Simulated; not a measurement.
Task: ZnCu$_{2}$SnS$_{4}$ in space group I-4 (No. 82; Pearson symbol tI16) is relaxed with plane-wave PAW r²SCAN. What lattice parameters of the conventional cell result?

Result: a = 5.414 Å, c = 10.821 Å.

Task: Give the free coordinates with the occupied sites.

Result: In one choice of origin and axes:

```tsv
atom	site	symmetry	x	y	z
Cu	2a	-4..	0.0000	0.0000	0.0000
Cu	2c	-4..	0.0000	0.5000	0.2500
Zn	2d	-4..	0.5000	0.0000	0.2500
Sn	2b	-4..	0.0000	0.0000	0.5000
S	8g	1	0.2578	0.2643	0.3709
```

Task: Is it a metal or does it have a gap at this level?

Result: A gap of 0.47 eV, direct.

Measured, for comparison: c (Å) 10.871 [temperature not stated; as given in S. Poyyapakkam Ramkumar, Y. Gillet, A. Miglio et al., Physical review. B. (2016), arXiv:1610.05678] against 10.821. The calculation is for a static lattice.

The r²SCAN relaxation kept the symmetry of its start. No spin polarisation was allowed. Scalar-relativistic: spin–orbit coupling is off unless named, which matters more the heavier the elements.

Potentials: the later of the program's two PAW sets.
